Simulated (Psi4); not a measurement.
# SVWN5/aug-cc-pVTZ run of CO (carbon monoxide), part 2 of 2

Psi4 1.11. Earlier steps stand in the parts before.

### 3 The doublet cation: the energy at USVWN5/aug-cc-pVTZ

File co.xyz:

```xyz
2
CO
C      0.479900    -0.155100     0.247200
O     -0.479900     0.155100    -0.247200
```

File co.py:

```python
import psi4

psi4.set_memory('1600 MB')
psi4.set_num_threads(1)
psi4.set_output_file('run.log', False)

with open('co.xyz') as f:
    atoms = ''.join(f.readlines()[2:])
molecule = psi4.geometry('1 2\n' + atoms + 'symmetry c1')

options = {'basis': 'aug-cc-pVTZ', 'reference': 'uks', 'puream': True, 'e_convergence': 1e-09, 'd_convergence': 1e-08, 'scf_type': 'pk', 'dft_radial_points': 99, 'dft_spherical_points': 590, 'maxiter': 100}
psi4.set_options(options)

result, w = psi4.energy('scf', dft_functional={"name": "SVWN5", "x_functionals": {"LDA_X": {}}, "c_functionals": {"LDA_C_VWN": {}}}, return_wfn=True)
print(f'total energy {result:.8f} hartree = {result * 27.211386:.5f} eV')
```

On the command line:

```
python co.py
```

run.log:

```text
h
    h
    h

    -----------------------------------------------------------------------

    Memory:     1.5 GiB
    Threads:    1
                ecpint, einsums, f̶o̶r̶t̶e̶, gauxc, gcp, g̶d̶m̶a̶, geometric, g̶p̶u̶_̶d̶f̶c̶c̶,
                i̶n̶t̶e̶g̶r̶a̶t̶o̶r̶x̶x̶, i̶p̶i̶, libefp, m̶d̶i̶, m̶p̶2̶d̶, m̶r̶c̶c̶, ooo,
                o̶p̶e̶n̶f̶e̶r̶m̶i̶o̶n̶p̶s̶i̶4̶, pcmsolver, p̶s̶i̶4̶f̶o̶c̶k̶c̶i̶, p̶s̶i̶x̶a̶s̶,
                p̶y̶e̶i̶n̶s̶u̶m̶s̶, r̶e̶s̶p̶, s̶i̶m̶i̶n̶t̶, s̶n̶s̶m̶p̶2̶,
                v̶2̶r̶d̶m̶_̶c̶a̶s̶s̶c̶f̶

   => Loading Basis Set <=

    Name: AUG-CC-PVTZ
    Role: ORBITAL
    Keyword: BASIS

         ---------------------------------------------------------
                                   SCF
                              UKS Reference
                        1 Threads,   1525 MiB Core
         ---------------------------------------------------------

  ==> Geometry <==

    Molecular point group: c1
    Full point group: C_inf_v

    Geometry (in Angstrom), charge = 1, multiplicity = 2:

       Center              X                  Y                   Z               Mass
    ------------   -----------------  -----------------  -----------------  -----------------
         C           -0.000000000000    -0.000000000000     0.641815696848    12.000000000000
         O            0.000000000000     0.000000000000    -0.481514815512    15.994914619570

  Running in c1 symmetry.

  Rotational constants: A = ************  B =      1.94849  C =      1.94849 [cm^-1]
  Rotational constants: A = ************  B =  58414.15024  C =  58414.15024 [MHz]
  Nuclear repulsion =   22.611783293223233

  Charge       = 1
  Multiplicity = 2
  Electrons    = 13
  Nalpha       = 7
  Nbeta        = 6

  ==> Algorithm <==

  SCF Algorithm Type is PK.
  DIIS enabled.
  MOM disabled.
  Fractional occupation disabled.
  Guess Type is SAD.
  Energy threshold   = 1.00e-09
  Density threshold  = 1.00e-08
  Integral threshold = 1.00e-12

  ==> Primary Basis <==

  Basis Set: AUG-CC-PVTZ
    Blend: AUG-CC-PVTZ
    Number of shells: 28
    Number of basis functions: 92
    Number of Cartesian functions: 110
    Spherical Harmonics?: true
    Max angular momentum: 3

  ==> DFT Potential <==

   => LibXC <=

    Version 7.1.2

   => Composite Functional: SVWN5 <=

    Slater exchange
    Vosko, Wilk & Nusair (VWN5)

    Deriv               =              1
    GGA                 =          FALSE
    Meta                =          FALSE

    Exchange Hybrid     =          FALSE
    MP2 Hybrid          =          FALSE

   => Exchange Functionals <=

    1.0000         XC_LDA_X

   => Correlation Functionals <=

    1.0000     XC_LDA_C_VWN

   => LibXC Density Thresholds  <==

    XC_LDA_C_VWN:  1.00E-15
    XC_LDA_X:  1.00E-15

   => Molecular Quadrature <=

    Radial Scheme          =       TREUTLER
    Pruning Scheme         =           NONE
    Nuclear Scheme         =       TREUTLER

    Blocking Scheme        =         OCTREE
    BS radius alpha        =              1
    Pruning alpha          =              1
    Radial Points          =             99
    Spherical Points       =            590
    Total Points           =         115259
    Total Blocks           =            936
    Max Points             =            256
    Max Functions          =             92
    Weights Tolerance      =       1.00E-15

  ==> Integral Setup <==

  Using in-core PK algorithm.
   Calculation information:
      Number of atoms:                   2
      Number of AO shells:              28
      Number of primitives:             60
      Number of atomic orbitals:       110
      Number of basis functions:        92

      Integral cutoff                 1.00e-12
      Number of threads:                 1

  Performing in-core PK
  Using 18305562 doubles for integral storage.
  We computed 82621 shell quartets total.
  Whereas there are 82621 unique shell quartets.

  ==> DiskJK: Disk-Based J/K Matrices <==

    J tasked:                  Yes
    K tasked:                   No
    wK tasked:                  No
    Memory [MiB]:             1070
    Schwarz Cutoff:          1E-12

  Cached 100.0% of DFT collocation blocks in 0.072 [GiB].

  Minimum eigenvalue in the overlap matrix is 4.7102040644E-04.
  Reciprocal condition number of the overlap matrix is 9.4072537236E-05.
    Using symmetric orthogonalization.

  ==> Pre-Iterations <==

  SCF Guess: Superposition of Atomic Densities via on-the-fly atomic UHF (no occupation information).

   -------------------------
    Irrep   Nso     Nmo
   -------------------------
     A         92      92
   -------------------------
    Total      92      92
   -------------------------

  ==> Iterations <==

                        Total Energy        Delta E     RMS |[F,P]|

   @UKS iter SAD:  -112.03887290354905   -1.12039e+02   0.00000e+00
   @UKS iter   1:  -111.86127354856984    1.77599e-01   5.43646e-03 ADIIS/DIIS
   @UKS iter   2:  -109.96527339550630    1.89600e+00   2.32213e-02 ADIIS/DIIS
   @UKS iter   3:  -111.94540938714978   -1.98014e+00   1.26428e-03 ADIIS/DIIS
   @UKS iter   4:  -111.94899240481294   -3.58302e-03   2.98743e-04 ADIIS/DIIS
   @UKS iter   5:  -111.94935409924418   -3.61694e-04   5.39493e-05 DIIS
   @UKS iter   6:  -111.94937575442813   -2.16552e-05   1.47395e-05 DIIS
   @UKS iter   7:  -111.94937906595811   -3.31153e-06   3.91259e-06 DIIS
   @UKS iter   8:  -111.94937924614294   -1.80185e-07   6.51678e-07 DIIS
   @UKS iter   9:  -111.94937924753168   -1.38874e-09   5.58926e-08 DIIS
   @UKS iter  10:  -111.94937924754231   -1.06297e-11   7.22605e-09 DIIS
  Energy and wave function converged.

  ==> Post-Iterations <==

   Electrons on quadrature grid:
      Nalpha   =    6.9999999963 ; deviation = -3.725e-09
      Nbeta    =    5.9999999966 ; deviation = -3.432e-09
      Ntotal   =   12.9999999928 ; deviation = -7.157e-09

   @Spin Contamination Metric:   1.209058098E-02
   @S^2 Expected:                7.500000000E-01
   @S^2 Observed:                7.620905810E-01
   @S   Expected:                5.000000000E-01
   @S   Observed:                5.000000000E-01

    Orbital Energies [Eh]
    ---------------------

    Alpha Occupied:

       1A    -19.131140     2A    -10.404338     3A     -1.471490
       4A     -0.900061     5A     -0.824511     6A     -0.824511
       7A     -0.799195

    Alpha Virtual:

       8A     -0.482721     9A     -0.482721    10A     -0.188647
      11A     -0.145376    12A     -0.129590    13A     -0.129590
      14A     -0.068531    15A     -0.039757    16A     -0.039757
      17A     -0.033266    18A     -0.033266    19A     -0.005163
      20A      0.056734    21A      0.065455    22A      0.065455
      23A      0.138875    24A      0.138875    25A      0.143993
      26A      0.195839    27A      0.261568    28A      0.296026
      29A      0.296026    30A      0.377222    31A      0.377222
      32A      0.487988    33A      0.487988    34A      0.530216
      35A      0.549425    36A      0.549425    37A      0.591503
      38A      0.591503    39A      0.712519    40A      0.712519
      41A      0.721991    42A      0.789305    43A      0.789305
      44A      0.862044    45A      0.892929    46A      0.917827
      47A      0.917827    48A      1.506700    49A      1.506700
      50A      1.541041    51A      1.541041    52A      1.586699
      53A      1.586699    54A      1.613095    55A      1.791255
      56A      1.869451    57A      1.869451    58A      1.943770
      59A      1.962346    60A      1.962346    61A      2.237798
      62A      2.237798    63A      2.545102    64A      2.545102
      65A      2.623504    66A      2.661020    67A      2.661020
      68A      2.773625    69A      2.773625    70A      2.950497
      71A      2.950497    72A      3.083911    73A      3.083911
      74A      3.147619    75A      3.516577    76A      4.292417
      77A      4.292417    78A      4.333725    79A      5.548226
      80A      5.548226    81A      5.818448    82A      5.818448
      83A      6.001107    84A      6.001107    85A      6.140391
      86A      6.140391    87A      6.218551    88A      6.396750
      89A      6.396750    90A      6.553520    91A     11.414160
      92A     14.121054

    Beta Occupied:

       1A    -19.131059     2A    -10.380461     3A     -1.463704
       4A     -0.876385     5A     -0.813830     6A     -0.813830

    Beta Virtual:

       7A     -0.695026     8A     -0.439000     9A     -0.439000
      10A     -0.175947    11A     -0.134017    12A     -0.125032
      13A     -0.125032    14A     -0.061012    15A     -0.032165
      16A     -0.032165    17A     -0.031835    18A     -0.031835
      19A      0.003236    20A      0.068149    21A      0.080037
      22A      0.080037    23A      0.146617    24A      0.146617
      25A      0.169145    26A      0.224496    27A      0.271000
      28A      0.297136    29A      0.297136    30A      0.384675
      31A      0.384675    32A      0.520806    33A      0.520806
      34A      0.538347    35A      0.572636    36A      0.572636
      37A      0.607009    38A      0.607009    39A      0.737010
      40A      0.737010    41A      0.760722    42A      0.808782
      43A      0.808782    44A      0.869233    45A      0.921330
      46A      0.941190    47A      0.941190    48A      1.504593
      49A      1.504593    50A      1.540777    51A      1.540777
      52A      1.611311    53A      1.611311    54A      1.656831
      55A      1.808363    56A      1.894078    57A      1.894078
      58A      1.967356    59A      1.967356    60A      1.988538
      61A      2.257287    62A      2.257287    63A      2.613814
      64A      2.613814    65A      2.708026    66A      2.708026
      67A      2.724972    68A      2.872061    69A      2.872061
      70A      3.004104    71A      3.004104    72A      3.103902
      73A      3.103902    74A      3.186990    75A      3.544620
      76A      4.316824    77A      4.316824    78A      4.356761
      79A      5.540777    80A      5.540777    81A      5.820181
      82A      5.820181    83A      5.992791    84A      5.992791
      85A      6.154357    86A      6.154357    87A      6.233525
      88A      6.403105    89A      6.403105    90A      6.568360
      91A     11.452948    92A     14.135439

    Final Occupation by Irrep:
              A
    DOCC [     6 ]
    SOCC [     1 ]
    NA   [     7 ]
    NB   [     6 ]

  @UKS Final Energy:  -111.94937924754231

   => Energetics <=

    Nuclear Repulsion Energy =             22.6117832932232332
    One-Electron Energy =                -192.6994323702804763
    Two-Electron Energy =                  70.7315337229849632
    DFT Exchange-Correlation Energy =     -12.5932638934700201
    Empirical Dispersion Energy =           0.0000000000000000
    VV10 Nonlocal Energy =                  0.0000000000000000
    Total Energy =                       -111.9493792475423106

  UHF NO Occupations:
  HONO-2 :    5  A 1.9970370
  HONO-1 :    6  A 1.9970370
  HONO-0 :    7  A 1.0000000
  LUNO+0 :    8  A 0.0029630
  LUNO+1 :    9  A 0.0029630
  LUNO+2 :   10  A 0.0001115
  LUNO+3 :   11  A 0.0000157

Computation Completed

Properties will be evaluated at   0.000000,   0.000000,   0.000000 [a0]

Properties computed using the SCF density matrix

 Multipole Moments:

 ------------------------------------------------------------------------------------
     Multipole            Electronic (a.u.)      Nuclear  (a.u.)        Total (a.u.)
 ------------------------------------------------------------------------------------

 L = 1.  Multiply by 2.5417464519 to convert [e a0] to [Debye]
 Dipole X            :          0.0000000            0.0000000            0.0000000
 Dipole Y            :          0.0000000            0.0000000            0.0000000
 Dipole Z            :          1.0090784           -0.0023137            1.0067648
 Magnitude           :                                                    1.0067648

 ------------------------------------------------------------------------------------

	total time  =          6 seconds =       0.10 minutes
```

Standard output:

```text
total energy -111.94937925 hartree = -3046.29777 eV
```

Run time: 7.5 s. Hardware: 1 thread of Intel Xeon 6975P-C (Granite Rapids), shared host; peak memory 0.45 GiB.

### 4 Outcome

This closing draws on all 2 parts.

At SVWN5/aug-cc-pVTZ:

| quantity | value |
| --- | --- |
| singlet CO: total energy | -112.46682 Eh |
| singlet CO: dipole moment | 0.24 D |
| singlet CO: HOMO energy | -9.11 eV |
| singlet CO: LUMO energy | -2.20 eV |
| singlet CO: HOMO–LUMO gap | 6.91 eV |
| singlet CO: largest force on an atom | 0.646 eV/Å |
| doublet cation: total energy | -111.94938 Eh |
| doublet cation: HOMO energy (highest over α and β) | -21.75 eV |
| doublet cation: LUMO energy (lowest over α and β) | -18.91 eV |
| doublet cation: ⟨S²⟩ | 0.762 |
| vertical ionisation energy (to the doublet cation) | 14.080 eV |

**Reading.** Removing an electron at fixed nuclei costs 14.08 eV (1359 kJ/mol). The largest force (singlet CO) is 0.65 eV/Å: the shape isn't a stationary point for this species at this level. The negative HOMO energy of the first species, 9.11 eV, lies 4.97 eV below that difference. The measured vertical value is 14.01 eV (NIST CCCBDB): this level is 0.07 eV (0.5 %) too high. At SVWN5/aug-cc-pVTZ: Experiment gives 0.11 D for the dipole moment (NIST CCCBDB), so the computed value is 0.13 D (120 %) too high.
